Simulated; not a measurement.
**N₂ (singlet): B3LYP, BHLYP over a scan of the distance N1–N2, 6-31G**

Aim: run N₂ (singlet) with these functionals over a scan of the distance N1–N2, and hold them against the top wave-function level at the same points.

Program: an electronic-structure code, Gaussian basis. Level of theory: 6-31G, all electrons in the functionals. These are calculated values, not measurements.

The runs, in order: B3LYP, BHLYP, at 0.854 Å; 0.997 Å; 1.089 Å; 1.201 Å; 1.349 Å; 1.521 Å; 1.708 Å; 1.988 Å; 2.428 Å; 2.972 Å; 3.784 Å.

23 further runs of the same task are left out: 15 that didn't finish, 8 set aside as unsound or not needed.

### Step 1. What is computed

The geometry derives from a PBE0/def2-TZVP stationary point (not a proven minimum). One bond is set to the value named and the two fragments are kept rigid.

2 atoms, charge 0, spin multiplicity 1.

Atoms are counted from 1 here; the program's logs count them from 0.

Bond lengths: N1–N2 1.089 Å.

No dispersion term is added. B3LYP takes the VWN-RPA correlation.

The geometry shown and the zero of energy belong to the point 1.089 Å. The yardstick, FCI, and other wave-function levels (R restricted, U unrestricted, valence and pair active spaces) come from earlier runs.

### Step 2. B3LYP, 0.854 Å

The input, in.yaml:

```yaml
crystal:
  periodic: [false, false, false]
  atoms:
    - {symbol: N, position_ang: [0.000000, 0.000000, 0.000000]}
    - {symbol: N, position_ang: [0.000000, 0.000000, 0.854000]}
basis:
  gaussian: {orbitals: 6-31G}
hamiltonian: {xc: {name: B3LYP}}
```

On the command line:

```sh
dft run in.yaml --threads 1 --pin off --events-out ev --progress --plain --max-ram 2393MiB
```

Standard output:

```text
Functional definition: B3LYP
  name "B3LYP"
  cite "Stephens, Devlin, Chabalowski & Frisch, J. Phys. Chem. 98, 11623 (1994) doi:10.1021/j100096a001"
  cite "Becke, Phys. Rev. A 38, 3098 (1988) doi:10.1103/PhysRevA.38.3098"
  cite "Lee, Yang & Parr, Phys. Rev. B 37, 785 (1988) doi:10.1103/PhysRevB.37.785"
  cite "Vosko, Wilk & Nusair, Can. J. Phys. 58, 1200 (1980) doi:10.1139/p80-159"
  parameter a0 = 0.2
  parameter ax = 0.72
  parameter ac = 0.81
  exchange = (1 - a0 - ax)*slater_x + ax*b88_x + a0*exact_x
  correlation = (1 - ac)*vwn_rpa_c + ac*lyp_c
266 factors; integrals over basis functions are off by at most 7.1e-5 eV
mean field evaluation 1: about -2967.1205 eV, gradient 2.7e1 eV
mean field evaluation 2: about -2968.3119 eV, gradient 1.7e1 eV
mean field evaluation 4: about -2968.9892 eV, gradient 1.5e-1 eV
mean field evaluation 8: about -2968.9938 eV, gradient 2.0e-4 eV
a density is far from that of the atoms, so the factors are made again for it
294 factors; integrals over basis functions are off by at most 2.4e-5 eV
mean field evaluation 16: about -2968.9937 eV, gradient 1.1e-5 eV
mean field -2968.99371102 eV, -109.1085064236 hartree, gradient 1.1e-5 eV, S^2 0.000000; 0 other end points of the search recorded, 0 dependent functions left out
reference -2968.99378260 eV, -109.1085090544 hartree; 7, 7 occupied and 11, 11 virtual orbitals, 294 factors
Total energy: -2968.99378260 eV, -109.1085090544 hartree
```

It took 0.33 s on 1 thread of Arm Neoverse V1, shared host.

### Step 3. B3LYP, 0.997 Å

The input, in.yaml:

```yaml
crystal:
  periodic: [false, false, false]
  atoms:
    - {symbol: N, position_ang: [0.000000, 0.000000, 0.000000]}
    - {symbol: N, position_ang: [0.000000, 0.000000, 0.997000]}
basis:
  gaussian: {orbitals: 6-31G}
hamiltonian: {xc: {name: B3LYP}}
```

Same command.

Standard output (excerpt; [...] marks lines left out):

```text
Functional definition: B3LYP
  name "B3LYP"
  cite "Stephens, Devlin, Chabalowski & Frisch, J. Phys. Chem. 98, 11623 (1994) doi:10.1021/j100096a001"
  cite "Becke, Phys. Rev. A 38, 3098 (1988) doi:10.1103/PhysRevA.38.3098"
  cite "Lee, Yang & Parr, Phys. Rev. B 37, 785 (1988) doi:10.1103/PhysRevB.37.785"
  cite "Vosko, Wilk & Nusair, Can. J. Phys. 58, 1200 (1980) doi:10.1139/p80-159"
[...]
268 factors; integrals over basis functions are off by at most 1.0e-4 eV
[...]
mean field -2977.43876054 eV, -109.4188562695 hartree, gradient 4.0e-6 eV, S^2 0.000000; 0 other end points of the search recorded, 0 dependent functions left out
reference -2977.43884067 eV, -109.4188592141 hartree; 7, 7 occupied and 11, 11 virtual orbitals, 268 factors
Total energy: -2977.43884067 eV, -109.4188592141 hartree
```

Run time: 0.21 s. Hardware: 1 thread of Arm Neoverse V1, shared host.

### Step 4. B3LYP, 1.089 Å

The input, in.yaml:

```yaml
crystal:
  periodic: [false, false, false]
  atoms:
    - {symbol: N, position_ang: [0.000000, 0.000000, 0.000000]}
    - {symbol: N, position_ang: [0.000000, 0.000000, 1.089486]}
basis:
  gaussian: {orbitals: 6-31G}
hamiltonian: {xc: {name: B3LYP}}
```

The command is unchanged.

Standard output (excerpt; [...] marks lines left out):

```text
Functional definition: B3LYP
  name "B3LYP"
  cite "Stephens, Devlin, Chabalowski & Frisch, J. Phys. Chem. 98, 11623 (1994) doi:10.1021/j100096a001"
  cite "Becke, Phys. Rev. A 38, 3098 (1988) doi:10.1103/PhysRevA.38.3098"
  cite "Lee, Yang & Parr, Phys. Rev. B 37, 785 (1988) doi:10.1103/PhysRevB.37.785"
  cite "Vosko, Wilk & Nusair, Can. J. Phys. 58, 1200 (1980) doi:10.1139/p80-159"
[...]
268 factors; integrals over basis functions are off by at most 1.3e-4 eV
[...]
mean field -2978.79495409 eV, -109.4686954629 hartree, gradient 8.1e-6 eV, S^2 0.000000; 0 other end points of the search recorded, 0 dependent functions left out
reference -2978.79503953 eV, -109.4686986030 hartree; 7, 7 occupied and 11, 11 virtual orbitals, 268 factors
Total energy: -2978.79503953 eV, -109.4686986030 hartree
```

Wall time 0.21 s (1 thread of Arm Neoverse V1, shared host).

### Step 5. B3LYP, 1.201 Å

The input, in.yaml:

```yaml
crystal:
  periodic: [false, false, false]
  atoms:
    - {symbol: N, position_ang: [0.000000, 0.000000, 0.000000]}
    - {symbol: N, position_ang: [0.000000, 0.000000, 1.201000]}
basis:
  gaussian: {orbitals: 6-31G}
magnetization: {spin_polarized: true, initial_magnetization: 0}
hamiltonian: {xc: {name: B3LYP}}
```

The command is unchanged.

Standard output (excerpt; [...] marks lines left out):

```text
Functional definition: B3LYP
  name "B3LYP"
  cite "Stephens, Devlin, Chabalowski & Frisch, J. Phys. Chem. 98, 11623 (1994) doi:10.1021/j100096a001"
  cite "Becke, Phys. Rev. A 38, 3098 (1988) doi:10.1103/PhysRevA.38.3098"
  cite "Lee, Yang & Parr, Phys. Rev. B 37, 785 (1988) doi:10.1103/PhysRevB.37.785"
  cite "Vosko, Wilk & Nusair, Can. J. Phys. 58, 1200 (1980) doi:10.1139/p80-159"
[...]
269 factors; integrals over basis functions are off by at most 5.2e-5 eV
[...]
mean field -2978.45900394 eV, -109.4563495227 hartree, gradient 6.8e-6 eV, S^2 0.000000; 0 other end points of the search recorded, 0 dependent functions left out
reference -2978.45909529 eV, -109.4563528799 hartree; 7, 7 occupied and 11, 11 virtual orbitals, 269 factors
Total energy: -2978.45909529 eV, -109.4563528799 hartree
```

Wall time 0.33 s (1 thread of Arm Neoverse V1, shared host).

From the report: ⟨S²⟩ of the determinant 0.000 (pure singlet: 0.00).

From 1.089 Å: +0.336 eV.

### Step 6. B3LYP, 1.349 Å

Changes to in.yaml since step 5:

```diff
@@ -4,3 +4,3 @@
     - {symbol: N, position_ang: [0.000000, 0.000000, 0.000000]}
-    - {symbol: N, position_ang: [0.000000, 0.000000, 1.201000]}
+    - {symbol: N, position_ang: [0.000000, 0.000000, 1.349000]}
 basis:
```

Launched as before.

Standard output (excerpt; [...] marks lines left out):

```text
Functional definition: B3LYP
  name "B3LYP"
  cite "Stephens, Devlin, Chabalowski & Frisch, J. Phys. Chem. 98, 11623 (1994) doi:10.1021/j100096a001"
  cite "Becke, Phys. Rev. A 38, 3098 (1988) doi:10.1103/PhysRevA.38.3098"
  cite "Lee, Yang & Parr, Phys. Rev. B 37, 785 (1988) doi:10.1103/PhysRevB.37.785"
  cite "Vosko, Wilk & Nusair, Can. J. Phys. 58, 1200 (1980) doi:10.1139/p80-159"
[...]
269 factors; integrals over basis functions are off by at most 5.3e-5 eV
[...]
mean field -2976.61973263 eV, -109.3887575489 hartree, gradient 1.6e-5 eV, S^2 0.000000; 1 other end points of the search recorded, 0 dependent functions left out
reference -2976.61983075 eV, -109.3887611546 hartree; 7, 7 occupied and 11, 11 virtual orbitals, 269 factors
Total energy: -2976.61983075 eV, -109.3887611546 hartree
```

Run time: 0.36 s. Hardware: 1 thread of Arm Neoverse V1, shared host.

From the report: ⟨S²⟩ of the determinant 0.000 (pure singlet: 0.00).

From 1.089 Å: +2.175 eV.

### Step 7. B3LYP, 1.521 Å

Changes to in.yaml since step 6:

```diff
@@ -4,3 +4,3 @@
     - {symbol: N, position_ang: [0.000000, 0.000000, 0.000000]}
-    - {symbol: N, position_ang: [0.000000, 0.000000, 1.349000]}
+    - {symbol: N, position_ang: [0.000000, 0.000000, 1.521000]}
 basis:
```

Launched as before.

Standard output (excerpt; [...] marks lines left out):

```text
Functional definition: B3LYP
  name "B3LYP"
  cite "Stephens, Devlin, Chabalowski & Frisch, J. Phys. Chem. 98, 11623 (1994) doi:10.1021/j100096a001"
  cite "Becke, Phys. Rev. A 38, 3098 (1988) doi:10.1103/PhysRevA.38.3098"
  cite "Lee, Yang & Parr, Phys. Rev. B 37, 785 (1988) doi:10.1103/PhysRevB.37.785"
  cite "Vosko, Wilk & Nusair, Can. J. Phys. 58, 1200 (1980) doi:10.1139/p80-159"
[...]
267 factors; integrals over basis functions are off by at most 6.7e-5 eV
[...]
mean field -2974.25817067 eV, -109.3019717475 hartree, gradient 9.0e-6 eV, S^2 0.711179; 3 other end points of the search recorded, 0 dependent functions left out
reference -2974.25827487 eV, -109.3019755769 hartree; 7, 7 occupied and 11, 11 virtual orbitals, 267 factors
Total energy: -2974.25827487 eV, -109.3019755769 hartree
```

Run time: 0.78 s. Hardware: 1 thread of Arm Neoverse V1, shared host.

From the report: ⟨S²⟩ of the determinant 0.711 (pure singlet: 0.00). The determinant is far from a pure spin state, so its energy mixes those of several spin states (harmless only where they are near-degenerate, as at dissociation).

From 1.089 Å: +4.537 eV.

### Step 8. B3LYP, 1.708 Å

Changes to in.yaml since step 7:

```diff
@@ -4,3 +4,3 @@
     - {symbol: N, position_ang: [0.000000, 0.000000, 0.000000]}
-    - {symbol: N, position_ang: [0.000000, 0.000000, 1.521000]}
+    - {symbol: N, position_ang: [0.000000, 0.000000, 1.708000]}
 basis:
```

Launched as before.

Standard output (excerpt; [...] marks lines left out):

```text
Functional definition: B3LYP
  name "B3LYP"
  cite "Stephens, Devlin, Chabalowski & Frisch, J. Phys. Chem. 98, 11623 (1994) doi:10.1021/j100096a001"
  cite "Becke, Phys. Rev. A 38, 3098 (1988) doi:10.1103/PhysRevA.38.3098"
  cite "Lee, Yang & Parr, Phys. Rev. B 37, 785 (1988) doi:10.1103/PhysRevB.37.785"
  cite "Vosko, Wilk & Nusair, Can. J. Phys. 58, 1200 (1980) doi:10.1139/p80-159"
[...]
264 factors; integrals over basis functions are off by at most 2.2e-4 eV
[...]
mean field -2972.65872486 eV, -109.2431931980 hartree, gradient 1.6e-5 eV, S^2 1.473268; 5 other end points of the search recorded, 0 dependent functions left out
reference -2972.65883265 eV, -109.2431971594 hartree; 7, 7 occupied and 11, 11 virtual orbitals, 264 factors
Total energy: -2972.65883265 eV, -109.2431971594 hartree
```

Run time: 1.1 s. Hardware: 1 thread of Arm Neoverse V1, shared host.

From the report: ⟨S²⟩ of the determinant 1.473 (pure singlet: 0.00). The determinant is far from a pure spin state, so its energy mixes those of several spin states (harmless only where they are near-degenerate, as at dissociation).

From 1.089 Å: +6.136 eV.

### Step 9. B3LYP, 1.988 Å

Changes to in.yaml since step 8:

```diff
@@ -4,3 +4,3 @@
     - {symbol: N, position_ang: [0.000000, 0.000000, 0.000000]}
-    - {symbol: N, position_ang: [0.000000, 0.000000, 1.708000]}
+    - {symbol: N, position_ang: [0.000000, 0.000000, 1.988000]}
 basis:
```

The command is unchanged.

Standard output (excerpt; [...] marks lines left out):

```text
Functional definition: B3LYP
  name "B3LYP"
  cite "Stephens, Devlin, Chabalowski & Frisch, J. Phys. Chem. 98, 11623 (1994) doi:10.1021/j100096a001"
  cite "Becke, Phys. Rev. A 38, 3098 (1988) doi:10.1103/PhysRevA.38.3098"
  cite "Lee, Yang & Parr, Phys. Rev. B 37, 785 (1988) doi:10.1103/PhysRevB.37.785"
  cite "Vosko, Wilk & Nusair, Can. J. Phys. 58, 1200 (1980) doi:10.1139/p80-159"
[...]
264 factors; integrals over basis functions are off by at most 1.2e-4 eV
[...]
mean field -2971.43010951 eV, -109.1980424167 hartree, gradient 7.4e-6 eV, S^2 2.196604; 5 other end points of the search recorded, 0 dependent functions left out
reference -2971.43022044 eV, -109.1980464935 hartree; 7, 7 occupied and 11, 11 virtual orbitals, 264 factors
Total energy: -2971.43022044 eV, -109.1980464935 hartree
```

Run time: 1.1 s. Hardware: 1 thread of Arm Neoverse V1, shared host.

From the report: ⟨S²⟩ of the determinant 2.197 (pure singlet: 0.00). The determinant is far from a pure spin state, so its energy mixes those of several spin states (harmless only where they are near-degenerate, as at dissociation).

From 1.089 Å: +7.365 eV.

### Step 10. B3LYP, 2.428 Å

Changes to in.yaml since step 9:

```diff
@@ -4,3 +4,3 @@
     - {symbol: N, position_ang: [0.000000, 0.000000, 0.000000]}
-    - {symbol: N, position_ang: [0.000000, 0.000000, 1.988000]}
+    - {symbol: N, position_ang: [0.000000, 0.000000, 2.428000]}
 basis:
```

Launched as before.

Standard output (excerpt; [...] marks lines left out):

```text
Functional definition: B3LYP
  name "B3LYP"
  cite "Stephens, Devlin, Chabalowski & Frisch, J. Phys. Chem. 98, 11623 (1994) doi:10.1021/j100096a001"
  cite "Becke, Phys. Rev. A 38, 3098 (1988) doi:10.1103/PhysRevA.38.3098"
  cite "Lee, Yang & Parr, Phys. Rev. B 37, 785 (1988) doi:10.1103/PhysRevB.37.785"
  cite "Vosko, Wilk & Nusair, Can. J. Phys. 58, 1200 (1980) doi:10.1139/p80-159"
[...]
264 factors; integrals over basis functions are off by at most 2.3e-4 eV
[...]
mean field -2970.80364543 eV, -109.1750202867 hartree, gradient 1.0e-5 eV, S^2 2.784746; 13 other end points of the search recorded, 0 dependent functions left out
reference -2970.80376246 eV, -109.1750245875 hartree; 7, 7 occupied and 11, 11 virtual orbitals, 264 factors
Total energy: -2970.80376246 eV, -109.1750245875 hartree
```

Wall time 2.6 s (1 thread of Arm Neoverse V1, shared host).

From the report: ⟨S²⟩ of the determinant 2.785 (pure singlet: 0.00). The determinant is far from a pure spin state, so its energy mixes those of several spin states (harmless only where they are near-degenerate, as at dissociation).

From 1.089 Å: +7.991 eV.

### Step 11. B3LYP, 2.972 Å

Changes to in.yaml since step 10:

```diff
@@ -4,3 +4,3 @@
     - {symbol: N, position_ang: [0.000000, 0.000000, 0.000000]}
-    - {symbol: N, position_ang: [0.000000, 0.000000, 2.428000]}
+    - {symbol: N, position_ang: [0.000000, 0.000000, 2.972000]}
 basis:
```

Launched as before.

Standard output (excerpt; [...] marks lines left out):

```text
Functional definition: B3LYP
  name "B3LYP"
  cite "Stephens, Devlin, Chabalowski & Frisch, J. Phys. Chem. 98, 11623 (1994) doi:10.1021/j100096a001"
  cite "Becke, Phys. Rev. A 38, 3098 (1988) doi:10.1103/PhysRevA.38.3098"
  cite "Lee, Yang & Parr, Phys. Rev. B 37, 785 (1988) doi:10.1103/PhysRevB.37.785"
  cite "Vosko, Wilk & Nusair, Can. J. Phys. 58, 1200 (1980) doi:10.1139/p80-159"
[...]
264 factors; integrals over basis functions are off by at most 2.1e-4 eV
[...]
mean field -2970.61757281 eV, -109.1681822438 hartree, gradient 2.1e-5 eV, S^2 2.963977; 16 other end points of the search recorded, 0 dependent functions left out
reference -2970.61769792 eV, -109.1681868417 hartree; 7, 7 occupied and 11, 11 virtual orbitals, 264 factors
Total energy: -2970.61769792 eV, -109.1681868417 hartree
```

It took 3.1 s on 1 thread of Arm Neoverse V1, shared host.

From the report: ⟨S²⟩ of the determinant 2.964 (pure singlet: 0.00). The determinant is far from a pure spin state, so its energy mixes those of several spin states (harmless only where they are near-degenerate, as at dissociation).

From 1.089 Å: +8.177 eV.

### Step 12. B3LYP, 3.784 Å

Changes to in.yaml since step 11:

```diff
@@ -4,3 +4,3 @@
     - {symbol: N, position_ang: [0.000000, 0.000000, 0.000000]}
-    - {symbol: N, position_ang: [0.000000, 0.000000, 2.972000]}
+    - {symbol: N, position_ang: [0.000000, 0.000000, 3.784000]}
 basis:
```

Same command.

Standard output (excerpt; [...] marks lines left out):

```text
Functional definition: B3LYP
  name "B3LYP"
  cite "Stephens, Devlin, Chabalowski & Frisch, J. Phys. Chem. 98, 11623 (1994) doi:10.1021/j100096a001"
  cite "Becke, Phys. Rev. A 38, 3098 (1988) doi:10.1103/PhysRevA.38.3098"
  cite "Lee, Yang & Parr, Phys. Rev. B 37, 785 (1988) doi:10.1103/PhysRevB.37.785"
  cite "Vosko, Wilk & Nusair, Can. J. Phys. 58, 1200 (1980) doi:10.1139/p80-159"
[...]
264 factors; integrals over basis functions are off by at most 3.2e-4 eV
[...]
mean field -2970.55973191 eV, -109.1660566302 hartree, gradient 1.9e-5 eV, S^2 3.001672; 17 other end points of the search recorded, 0 dependent functions left out
reference -2970.55986509 eV, -109.1660615242 hartree; 7, 7 occupied and 11, 11 virtual orbitals, 264 factors
Total energy: -2970.55986509 eV, -109.1660615242 hartree
```

It took 3.9 s on 1 thread of Arm Neoverse V1, shared host.

From the report: ⟨S²⟩ of the determinant 3.002 (pure singlet: 0.00). The determinant is far from a pure spin state, so its energy mixes those of several spin states (harmless only where they are near-degenerate, as at dissociation).

From 1.089 Å: +8.235 eV.

### Step 13. BHLYP, 0.854 Å

The input, in.yaml:

```yaml
crystal:
  periodic: [false, false, false]
  atoms:
    - {symbol: N, position_ang: [0.000000, 0.000000, 0.000000]}
    - {symbol: N, position_ang: [0.000000, 0.000000, 0.854000]}
basis:
  gaussian: {orbitals: 6-31G}
hamiltonian: {xc: {name: BHLYP}}
```

The command is unchanged.

Standard output (excerpt; [...] marks lines left out):

```text
Functional definition: BHLYP
  name "BHLYP"
  cite "Becke, J. Chem. Phys. 98, 1372 (1993) doi:10.1063/1.464304"
  cite "Becke, Phys. Rev. A 38, 3098 (1988) doi:10.1103/PhysRevA.38.3098"
  cite "Lee, Yang & Parr, Phys. Rev. B 37, 785 (1988) doi:10.1103/PhysRevB.37.785"
[...]
266 factors; integrals over basis functions are off by at most 7.1e-5 eV
[...]
a density is far from that of the atoms, so the factors are made again for it
294 factors; integrals over basis functions are off by at most 2.4e-5 eV
[...]
mean field -2967.65516710 eV, -109.0593158421 hartree, gradient 1.4e-5 eV, S^2 0.000000; 0 other end points of the search recorded, 0 dependent functions left out
reference -2967.65521660 eV, -109.0593176612 hartree; 7, 7 occupied and 11, 11 virtual orbitals, 294 factors
Total energy: -2967.65521660 eV, -109.0593176612 hartree
```

Wall time 0.33 s (1 thread of Arm Neoverse V1, shared host).

### Step 14. BHLYP, 0.997 Å

The input, in.yaml:

```yaml
crystal:
  periodic: [false, false, false]
  atoms:
    - {symbol: N, position_ang: [0.000000, 0.000000, 0.000000]}
    - {symbol: N, position_ang: [0.000000, 0.000000, 0.997000]}
basis:
  gaussian: {orbitals: 6-31G}
hamiltonian: {xc: {name: BHLYP}}
```

Same command.

Standard output:

```text
Functional definition: BHLYP
  name "BHLYP"
  cite "Becke, J. Chem. Phys. 98, 1372 (1993) doi:10.1063/1.464304"
  cite "Becke, Phys. Rev. A 38, 3098 (1988) doi:10.1103/PhysRevA.38.3098"
  cite "Lee, Yang & Parr, Phys. Rev. B 37, 785 (1988) doi:10.1103/PhysRevB.37.785"
  parameter a = 0.5
  exchange = (1 - a)*b88_x + a*exact_x
  correlation = lyp_c
268 factors; integrals over basis functions are off by at most 1.0e-4 eV
mean field evaluation 1: about -2975.4022 eV, gradient 1.3e1 eV
mean field evaluation 2: about -2975.7601 eV, gradient 5.1e0 eV
mean field evaluation 4: about -2975.8201 eV, gradient 1.1e-2 eV
mean field evaluation 8: about -2975.8319 eV, gradient 2.7e-4 eV
mean field -2975.83190881 eV, -109.3598055576 hartree, gradient 1.8e-5 eV, S^2 0.000000; 0 other end points of the search recorded, 0 dependent functions left out
reference -2975.83196462 eV, -109.3598076085 hartree; 7, 7 occupied and 11, 11 virtual orbitals, 268 factors
Total energy: -2975.83196462 eV, -109.3598076085 hartree
```

Wall time 0.21 s (1 thread of Arm Neoverse V1, shared host).

### Step 15. BHLYP, 1.089 Å

The input, in.yaml:

```yaml
crystal:
  periodic: [false, false, false]
  atoms:
    - {symbol: N, position_ang: [0.000000, 0.000000, 0.000000]}
    - {symbol: N, position_ang: [0.000000, 0.000000, 1.089486]}
basis:
  gaussian: {orbitals: 6-31G}
hamiltonian: {xc: {name: BHLYP}}
```

Same command.

Standard output:

```text
Functional definition: BHLYP
  name "BHLYP"
  cite "Becke, J. Chem. Phys. 98, 1372 (1993) doi:10.1063/1.464304"
  cite "Becke, Phys. Rev. A 38, 3098 (1988) doi:10.1103/PhysRevA.38.3098"
  cite "Lee, Yang & Parr, Phys. Rev. B 37, 785 (1988) doi:10.1103/PhysRevB.37.785"
  parameter a = 0.5
  exchange = (1 - a)*b88_x + a*exact_x
  correlation = lyp_c
268 factors; integrals over basis functions are off by at most 1.3e-4 eV
mean field evaluation 1: about -2976.7302 eV, gradient 1.0e1 eV
mean field evaluation 2: about -2976.9466 eV, gradient 3.6e0 eV
mean field evaluation 4: about -2976.9769 eV, gradient 1.6e-2 eV
mean field evaluation 8: about -2976.9862 eV, gradient 4.4e-4 eV
mean field -2976.98621327 eV, -109.4022254639 hartree, gradient 1.8e-5 eV, S^2 0.000000; 0 other end points of the search recorded, 0 dependent functions left out
reference -2976.98627296 eV, -109.4022276575 hartree; 7, 7 occupied and 11, 11 virtual orbitals, 268 factors
Total energy: -2976.98627296 eV, -109.4022276575 hartree
```

It took 0.21 s on 1 thread of Arm Neoverse V1, shared host.

### Step 16. BHLYP, 1.201 Å

The input, in.yaml:

```yaml
crystal:
  periodic: [false, false, false]
  atoms:
    - {symbol: N, position_ang: [0.000000, 0.000000, 0.000000]}
    - {symbol: N, position_ang: [0.000000, 0.000000, 1.201000]}
basis:
  gaussian: {orbitals: 6-31G}
magnetization: {spin_polarized: true, initial_magnetization: 0}
hamiltonian: {xc: {name: BHLYP}}
```

The command is unchanged.

Standard output:

```text
Functional definition: BHLYP
  name "BHLYP"
  cite "Becke, J. Chem. Phys. 98, 1372 (1993) doi:10.1063/1.464304"
  cite "Becke, Phys. Rev. A 38, 3098 (1988) doi:10.1103/PhysRevA.38.3098"
  cite "Lee, Yang & Parr, Phys. Rev. B 37, 785 (1988) doi:10.1103/PhysRevB.37.785"
  parameter a = 0.5
  exchange = (1 - a)*b88_x + a*exact_x
  correlation = lyp_c
269 factors; integrals over basis functions are off by at most 5.2e-5 eV
mean field evaluation 1: about -2976.2414 eV, gradient 5.2e0 eV
mean field evaluation 2: about -2976.3644 eV, gradient 1.6e0 eV
mean field evaluation 4: about -2976.3766 eV, gradient 1.5e-2 eV
mean field evaluation 8: about -2976.3832 eV, gradient 5.6e-4 eV
mean field evaluation 16: about -2974.8339 eV, gradient 5.9e0 eV
mean field -2976.38319060 eV, -109.3800647895 hartree, gradient 6.0e-6 eV, S^2 0.000000; 1 other end points of the search recorded, 0 dependent functions left out
reference -2976.38325459 eV, -109.3800671412 hartree; 7, 7 occupied and 11, 11 virtual orbitals, 269 factors
Total energy: -2976.38325459 eV, -109.3800671412 hartree
```

Wall time 0.33 s (1 thread of Arm Neoverse V1, shared host).

From the report: ⟨S²⟩ of the determinant 0.000 (pure singlet: 0.00).

From 1.089 Å: +0.603 eV.

(Part 1 of 2 ends here.)
